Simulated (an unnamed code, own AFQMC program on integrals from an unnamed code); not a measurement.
**C₂H₃O (doublet): AFQMC on the coupled-cluster ladder as a free ligand, def2-SVP**

How near does AFQMC come to the top of the ladder for C₂H₃O (doublet)?

Computed with the unnamed code, Gaussian basis, and an in-house AFQMC program on its integrals; all values are calculated. Level: def2-SVP, frozen cores.

To be run: PBE (unrestricted); r2SCAN (unrestricted); PBE0 (unrestricted); B3LYP (unrestricted); wB97M-V (unrestricted); B2PLYP (unrestricted); CCSD(T) on UHF; CCSDT(Q) on UHF; Phaseless AFQMC, CISD trial on UHF; Phaseless AFQMC, single-determinant trial on UHF; Free-projection AFQMC, CISD trial on UHF.

### 1 The geometry

The geometry is a PBE0/def2-SVP stationary point (not a proven minimum).

6 atoms, charge 0, spin multiplicity 2.

Atoms are counted from 1 here; the program's logs count them from 0.

Bond lengths: C1–C2 1.428 Å, C1–H4 1.093 Å, C1–H5 1.094 Å, C2–O3 1.226 Å, C2–H6 1.117 Å. Angles: C2–C1–H4 121.4°, C2–C1–H5 118.9°, H4–C1–H5 119.7°, C1–C2–O3 123.2°, C1–C2–H6 116.3°, O3–C2–H6 120.4°.

### 2 PBE (unrestricted)

The input, in.yaml:

```yaml
crystal:
  periodic: [false, false, false]
  atoms:
    - {symbol: C, position_ang: [-2.110667, -2.078310, 1.552024]}
    - {symbol: C, position_ang: [-1.270436, -1.352435, 0.653677]}
    - {symbol: O, position_ang: [-0.640397, -0.353296, 0.982142]}
    - {symbol: H, position_ang: [-2.659160, -2.966144, 1.227319]}
    - {symbol: H, position_ang: [-2.202388, -1.733157, 2.585593]}
    - {symbol: H, position_ang: [-1.208250, -1.742858, -0.391156]}
basis:
  gaussian: {orbitals: def2-SVP}
magnetization: {spin_polarized: true, initial_magnetization: 1}
hamiltonian: {xc: {name: PBE}}
output: {orbitals: {seedname: orbitals}}
```

Started as:

```console
$ dft run in.yaml --threads 1 --pin off --events-out ev --progress --plain --max-ram 8192MiB --backend cpu
```

Output:

```text
Functional definition: PBE
  name "PBE"
  cite "Perdew, Burke & Ernzerhof, Phys. Rev. Lett. 77, 3865 (1996) doi:10.1103/PhysRevLett.77.3865"
  parent pbe
  parameter kappa = 0.804
  parameter beta = 0.06672455060314922
  exchange = pbe_x(kappa = kappa, mu = beta*pi^2/3)
  correlation = pbe_c(beta = beta)
633 factors; their error is unknown
mean field evaluation 1: about -4155.6629 eV, gradient 3.0e1 eV
mean field evaluation 2: about -4140.4830 eV, gradient 6.3e1 eV
mean field evaluation 4: about -4159.8661 eV, gradient 2.6e0 eV
mean field evaluation 8: about -4159.9230 eV, gradient 3.7e-2 eV
mean field evaluation 16: about -4159.8916 eV, gradient 1.9e-5 eV
mean field -4159.89163188 eV, -152.8731977959 hartree, gradient 1.9e-5 eV, S^2 0.758290; 1 other end points of the search recorded, 0 dependent functions left out
reference -4159.89165287 eV, -152.8731985670 hartree; 12, 11 occupied and 45, 46 virtual orbitals, 633 factors
Total energy: -4159.89165287 eV, -152.8731985670 hartree
```

Run time: 1.5 s. Hardware: 1 thread, shared host.

From the report: ⟨S²⟩ of the determinant 0.758 (pure doublet: 0.75).

### 3 r2SCAN (unrestricted)

Changes to in.yaml since step 2:

```diff
@@ -12,3 +12,2 @@
 magnetization: {spin_polarized: true, initial_magnetization: 1}
-hamiltonian: {xc: {name: PBE}}
-output: {orbitals: {seedname: orbitals}}
+hamiltonian: {xc: {name: r2SCAN}}
```

The command is unchanged.

Output:

```text
Functional definition: r2SCAN
  name "r2SCAN"
  cite "Furness, Kaplan, Ning, Perdew & Sun, J. Phys. Chem. Lett. 11, 8208 (2020) doi:10.1021/acs.jpclett.0c02405"
  cite "Furness, Kaplan, Ning, Perdew & Sun, J. Phys. Chem. Lett. 11, 9248 (2020) doi:10.1021/acs.jpclett.0c03077"
  parent r2scan
  parameter k0 = 0.174
  parameter k1 = 0.065
  parameter a1 = 4.9479
  exchange = r2scan_x(k0 = k0, k1 = k1, a1 = a1)
  correlation = r2scan_c
633 factors; their error is unknown
mean field evaluation 1: about -4159.0630 eV, gradient 2.8e1 eV
mean field evaluation 2: about -4153.8518 eV, gradient 4.6e1 eV
mean field evaluation 4: about -4162.5463 eV, gradient 1.7e0 eV
mean field evaluation 8: about -4162.5694 eV, gradient 1.8e-1 eV
mean field evaluation 16: about -4162.5399 eV, gradient 8.3e-5 eV
mean field -4162.53991766 eV, -152.9705205033 hartree, gradient 8.5e-5 eV, S^2 0.772512; 1 other end points of the search recorded, 0 dependent functions left out
reference -4162.53992464 eV, -152.9705207597 hartree; 12, 11 occupied and 45, 46 virtual orbitals, 633 factors
Total energy: -4162.53992464 eV, -152.9705207597 hartree
```

Wall time 2.6 s (1 thread, shared host).

From the report: ⟨S²⟩ of the determinant 0.773 (pure doublet: 0.75).

### 4 PBE0 (unrestricted)

Changes to in.yaml since step 3:

```diff
@@ -12,2 +12,3 @@
 magnetization: {spin_polarized: true, initial_magnetization: 1}
-hamiltonian: {xc: {name: r2SCAN}}
+hamiltonian: {xc: {name: PBE0}}
+output: {orbitals: {seedname: orbitals}}
```

Same command.

Output:

```text
Functional definition: PBE0
  name "PBE0"
  cite "Adamo & Barone, J. Chem. Phys. 110, 6158 (1999) doi:10.1063/1.478522"
  cite "Perdew, Burke & Ernzerhof, Phys. Rev. Lett. 77, 3865 (1996) doi:10.1103/PhysRevLett.77.3865"
  parent pbe
  parameter a = 0.25
  parameter kappa = 0.804
  parameter beta = 0.06672455060314922
  exchange = (1 - a)*pbe_x(kappa = kappa, mu = beta*pi^2/3) + a*exact_x
  correlation = pbe_c(beta = beta)
576 factors; integrals over basis functions are off by at most 1.1e-3 eV
mean field evaluation 1: about -4157.0188 eV, gradient 2.6e1 eV
mean field evaluation 2: about -4153.8178 eV, gradient 4.0e1 eV
mean field evaluation 4: about -4159.9074 eV, gradient 1.5e0 eV
mean field evaluation 8: about -4160.0908 eV, gradient 1.9e-1 eV
mean field evaluation 16: about -4160.0916 eV, gradient 1.3e-3 eV
mean field -4160.09162857 eV, -152.8805475386 hartree, gradient 4.7e-5 eV, S^2 0.773479; 2 other end points of the search recorded, 0 dependent functions left out
reference -4160.09164500 eV, -152.8805481423 hartree; 12, 11 occupied and 45, 46 virtual orbitals, 576 factors
Total energy: -4160.09164500 eV, -152.8805481423 hartree
```

Run time: 1.8 s. Hardware: 1 thread, shared host.

From the report: ⟨S²⟩ of the determinant 0.773 (pure doublet: 0.75).

### 5 B3LYP (unrestricted)

Changes to in.yaml since step 4:

```diff
@@ -12,3 +12,2 @@
 magnetization: {spin_polarized: true, initial_magnetization: 1}
-hamiltonian: {xc: {name: PBE0}}
-output: {orbitals: {seedname: orbitals}}
+hamiltonian: {xc: {name: B3LYP}}
```

The command is unchanged.

Output (excerpt; [...] marks lines left out):

```text
Functional definition: B3LYP
  name "B3LYP"
  cite "Stephens, Devlin, Chabalowski & Frisch, J. Phys. Chem. 98, 11623 (1994) doi:10.1021/j100096a001"
  cite "Becke, Phys. Rev. A 38, 3098 (1988) doi:10.1103/PhysRevA.38.3098"
  cite "Lee, Yang & Parr, Phys. Rev. B 37, 785 (1988) doi:10.1103/PhysRevB.37.785"
  cite "Vosko, Wilk & Nusair, Can. J. Phys. 58, 1200 (1980) doi:10.1139/p80-159"
[...]
576 factors; integrals over basis functions are off by at most 1.1e-3 eV
[...]
mean field -4164.92409500 eV, -153.0581374043 hartree, gradient 4.1e-5 eV, S^2 0.768071; 2 other end points of the search recorded, 0 dependent functions left out
reference -4164.92425366 eV, -153.0581432351 hartree; 12, 11 occupied and 45, 46 virtual orbitals, 576 factors
Total energy: -4164.92425366 eV, -153.0581432351 hartree
```

Wall time 1.7 s (1 thread, shared host).

From the report: ⟨S²⟩ of the determinant 0.768 (pure doublet: 0.75).

### 6 wB97M-V (unrestricted)

Changes to in.yaml since step 5:

```diff
@@ -12,2 +12,3 @@
 magnetization: {spin_polarized: true, initial_magnetization: 1}
-hamiltonian: {xc: {name: B3LYP}}
+hamiltonian: {xc: {name: wB97M-V}}
+output: {orbitals: {seedname: orbitals}}
```

Same command.

Output (excerpt; [...] marks lines left out):

```text
Functional definition: wB97M-V
  name "wB97M-V"
  cite "Mardirossian & Head-Gordon, J. Chem. Phys. 144, 214110 (2016) doi:10.1063/1.4952647"
  cite "Becke, J. Chem. Phys. 107, 8554 (1997) doi:10.1063/1.475007"
  cite "Vydrov & Van Voorhis, J. Chem. Phys. 133, 244103 (2010) doi:10.1063/1.3521275"
  # Of w^i u^j: cxij and so on, Table III.
[...]
  gx(w, u) = 1 - cx + cx01*u + cx10*w
  gss(w, u) = css00 + css04*u^4 + css10*w + css20*w^2 + css43*w^4*u^3
  gos(w, u) = cos00 + cos10*w + (cos20 + cos21*u)*w^2 + (cos60 + cos61*u)*w^6
[...]
      + integral(e_c_pw_mod_opposite_spin*gos(b97_w_opposite, b97_u_opposite)) + vv10(b, c)
576 factors; integrals over basis functions are off by at most 1.1e-3 eV
142 factors; integrals over basis functions are off by at most 9.3e-6 eV
[...]
mean field -4163.01585028 eV, -152.9880107044 hartree, gradient 1.1e-5 eV, S^2 0.769765; 2 other end points of the search recorded, 0 dependent functions left out
reference -4163.01587734 eV, -152.9880116988 hartree; 12, 11 occupied and 45, 46 virtual orbitals, 576 factors
Total energy: -4163.01587734 eV, -152.9880116988 hartree
```

It took 5.5 s on 1 thread, shared host.

From the report: ⟨S²⟩ of the determinant 0.770 (pure doublet: 0.75).

### 7 B2PLYP (unrestricted)

Changes to in.yaml since step 6:

```diff
@@ -12,3 +12,3 @@
 magnetization: {spin_polarized: true, initial_magnetization: 1}
-hamiltonian: {xc: {name: wB97M-V}}
-output: {orbitals: {seedname: orbitals}}
+hamiltonian: {xc: {name: B2PLYP}}
+correlation: {electrons: outside_noble_gas}
```

The command is unchanged.

Output (excerpt; [...] marks lines left out):

```text
Functional definition: B2PLYP
  name "B2PLYP"
  cite "Grimme, J. Chem. Phys. 124, 034108 (2006) doi:10.1063/1.2148954"
  cite "Becke, Phys. Rev. A 38, 3098 (1988) doi:10.1103/PhysRevA.38.3098"
  cite "Lee, Yang & Parr, Phys. Rev. B 37, 785 (1988) doi:10.1103/PhysRevB.37.785"
[...]
576 factors; integrals over basis functions are off by at most 1.1e-3 eV
[...]
mean field -4156.85199368 eV, -152.7614931523 hartree, gradient 6.1e-6 eV, S^2 0.806030; 2 other end points of the search recorded, 0 dependent functions left out
3 core orbitals not correlated: weight in the atoms' cores, before any rotation towards them, 1.000 or more for the frozen orbitals, at most 0.000 for the correlated occupied ones
reference -4156.85209724 eV, -152.7614969581 hartree; 9, 8 occupied and 45, 46 virtual orbitals, 576 factors
second order -13.93261727 eV of doubles, -0.00000000 eV of singles
Total energy: -4160.61390390 eV, -152.8997408030 hartree
```

Wall time 2.2 s (1 thread, shared host).

From the report: ⟨S²⟩ of the determinant 0.806 (pure doublet: 0.75).

### 8 CCSD(T) on UHF

Changes to in.yaml since step 7:

```diff
@@ -12,3 +12,2 @@
 magnetization: {spin_polarized: true, initial_magnetization: 1}
-hamiltonian: {xc: {name: B2PLYP}}
-correlation: {electrons: outside_noble_gas}
+correlation: {method: ccsd_t, electrons: outside_noble_gas, hamiltonian_folder: ham}
```

Started as:

```console
$ dft run in.yaml --threads 1 --pin off --events-out ev --progress --plain --max-ram 24576MiB --backend cuda --devices 0, --max-vram 18GiB
```

Output (excerpt; [...] marks lines left out):

```text
Functional definition: HF
  name "HF"
  cite "Fock, Z. Phys. 61, 126 (1930) doi:10.1007/BF01340294"
  parent pbe
[...]
576 factors; integrals over basis functions are off by at most 1.1e-3 eV
[...]
mean field -4141.12543963 eV, -152.1835529509 hartree, gradient 2.3e-6 eV, S^2 0.925520; 3 other end points of the search recorded, 0 dependent functions left out
determinant -4141.12543963 eV, -152.1835529509 hartree, with singles and doubles -4153.22248915 eV, -152.6281113210 hartree
determinant -4139.63956334 eV, -152.1289480044 hartree, with singles and doubles -4151.76773328 eV, -152.5746500287 hartree
determinant -4139.62872411 eV, -152.1285496700 hartree, with singles and doubles -4151.78280580 eV, -152.5752039337 hartree
3 core orbitals not correlated: weight in the atoms' cores, before any rotation towards them, 1.000 or more for the frozen orbitals, at most 0.000 for the correlated occupied ones
reference -4141.12543963 eV, -152.1835529509 hartree; 9, 8 occupied and 45, 46 virtual orbitals, 576 factors
second order -10.99254488 eV of doubles, -0.00000000 eV of singles
cycle   1  -12.09851388 eV  change   -1.5e-3 eV  update   2.4e-3
[...]
cycle   9  -12.10193606 eV  change    5.3e-6 eV  update   2.8e-6
perturbative correction -0.36121916 eV, -0.0132745593 hartree
Total energy: -4153.58859485 eV, -152.6415654573 hartree
```

It took 16 s on 1 × H100 (card shared with other runs) with 1 thread, shared host.

From the report: ⟨S²⟩ of the determinant 0.926 (pure doublet: 0.75); correlation -12.4632 eV; T1 0.032; largest double amplitude 0.08.

This run also writes the integrals to the folder ham.

(Part 1 of 2 ends here.)

Hardware for the timed runs behind this: one thread (processor not recorded), plus one NVIDIA H100 GPU for 2 of the runs. Some GPUs were shared, and the unnamed code was a development build.
